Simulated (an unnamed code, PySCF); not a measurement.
How well does each level of theory give the lattice parameter a of zinc-blende BP?

Reference value: 4.525 Å (measured, static lattice: zero-point anharmonic expansion removed; as tabulated in Mejia-Rodriguez and Trickey (2018), arXiv:1807.09216).

Problem. Going by the central values alone, which of these levels comes closest to the reference?
(A) CCSD (PySCF)
(B) PBE-D4 (unnamed code)
(C) r²SCANh (unnamed code)
(D) PBE (unnamed code)

Solution. C, r²SCANh (unnamed code), by central values. The bar of ± 0.02 Å on CCSD takes in the reference, so CCSD may be as close.

| level (code) | value (Å) | error (%) |
|---|---|---|
| PBE (unnamed code) | 4.548 | +0.51 |
| PBE-D4 (unnamed code) | 4.504 | -0.46 |
| r²SCANh (unnamed code) | 4.529 | +0.09 |
| CCSD (PySCF) | 4.509 ± 0.02 | -0.35 |

Once the reference is moved by up to 0.10 % (a margin picked here for doubts on the reference and the settings) and values within 0.10 % count as equal, the nearest can be r²SCANh (+0.09 %) or CCSD (-0.35 %). By the same margin the farthest can be PBE (+0.51 %) or PBE-D4 (-0.46 %) by central values; at the low end of its bar, CCSD would lie farther off than either. Within 1 %: PBE, PBE-D4, r²SCANh, CCSD.

A ± on a computed value is a rough bar: the spread of its extrapolation, a floor set from checks against published values, or a statistical error. K meshes differ between the levels. The unnamed code's density-functional and Hartree–Fock values are scalar-relativistic unless marked +SOC, with PAW data made under PBE.

Differences are worked out from the printed values.
